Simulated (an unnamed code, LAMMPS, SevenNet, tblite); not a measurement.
## Wurtzite CdS, elastic constant C12

Reference value: 50.4 GPa (measured, temperature not stated, no zero-point or thermal correction; as tabulated in Oses et al. (2018), arXiv:1811.08464).

```csv
level (code),value (GPa),cell (Å³/atom),difference (%)
"ionic model fan2014 (rigid ions, LAMMPS)",56.3,24.49,+11.7
"ionic model grunwald2012 (rigid ions, LAMMPS)",48.0,24.71,-4.8
Stillinger–Weber CdTeZnSeHgS0.sw (LAMMPS),34.4,24.83,-32
GFN1-xTB (tblite),36.9,27.19,-27
SevenNet-0 (SevenNet),45.1,26.27,-10.5
LDA (unnamed code),58.3,23.85,+15.7
PBE (unnamed code),44.4,26.03,-11.9
PBEsol (unnamed code),52.3,24.71,+3.8
r²SCAN (unnamed code),51.8,25.40,+2.8
B3LYP (VWN-RPA form) (unnamed code),43.4,26.63,-13.9
Hartree–Fock (unnamed code),45.0,27.52,-10.7
```

Leaving aside ionic model fan2014, ionic model grunwald2012, Stillinger–Weber CdTeZnSeHgS0.sw, which can be fitted to such values or carry a doubt: The reference's temperature isn't stated, so close values are not ranked against it. Off by more than 25 % (a bound picked here): GFN1-xTB (-27 %).

The measured value isn't corrected to a static lattice, so vibrations enter the comparison.  Stillinger–Weber CdTeZnSeHgS0.sw: the potential file covers more elements than this solid holds. GFN1-xTB: the method was fitted mainly to molecules. GFN1-xTB: the run uses a supercell at the zone centre in place of a k mesh. Each level is taken at its own relaxed cell. Cutoffs and k meshes differ between the levels. The unnamed code's density-functional and Hartree–Fock values are scalar-relativistic unless marked +SOC, with PAW data made under PBE.

Empirical potentials (Stillinger–Weber CdTeZnSeHgS0.sw, ionic model fan2014, ionic model grunwald2012) are fitted to chosen data, which need not cover the solid at hand: agreement can be built in, and what lay outside the fit can be far off. Machine-learned potentials (SevenNet-0) are trained on DFT data, which may include these solids.

Differences are worked out from the printed values.

The unnamed code is a first-principles code.
